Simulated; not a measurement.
We consider hcp Ru, described by r²SCAN+rVV10 (PAW).

Run with plane-wave cutoff 600 eV, 30×30×16 k mesh (along the axes of the cell as run), Fermi–Dirac smearing 0.064 eV (set by the program), no spin polarisation, scalar-relativistic PAW data made under PBE.

Computed at the level's own relaxed cell.

### Question
What does this level give for the elastic constant C44, elastic constant C13, polycrystal shear modulus (Hill average), Young modulus, elastic constant C33, elastic constant C11, elastic constant C12 and elastic constant C66?

### Answer

elastic constant C44: 206 GPa
elastic constant C13: 189 GPa
polycrystal shear modulus (Hill average): 217 GPa
Young modulus: 538 GPa
elastic constant C33: 713 GPa
elastic constant C11: 628 GPa
elastic constant C12: 204 GPa
elastic constant C66: 212 GPa

Measured, for comparison: elastic constant C44 181 GPa, elastic constant C13 168 GPa, elastic constant C33 624 GPa, elastic constant C11 563 GPa, elastic constant C12 188 GPa (temperature not stated, not corrected to a static lattice; as tabulated in Mehl and Papaconstantopoulos (1996), arXiv:mtrl-th/9602003). Computed (rounded) less measured: from about +9 % (C12) to about +14 % (C33 and C44). A static lattice is as a rule a little smaller and stiffer than an uncorrected measurement, which may account for part of these differences.

Elastic constants are with the ions relaxed.

Static lattice: no zero-point or thermal effects.

The program is a first-principles code.
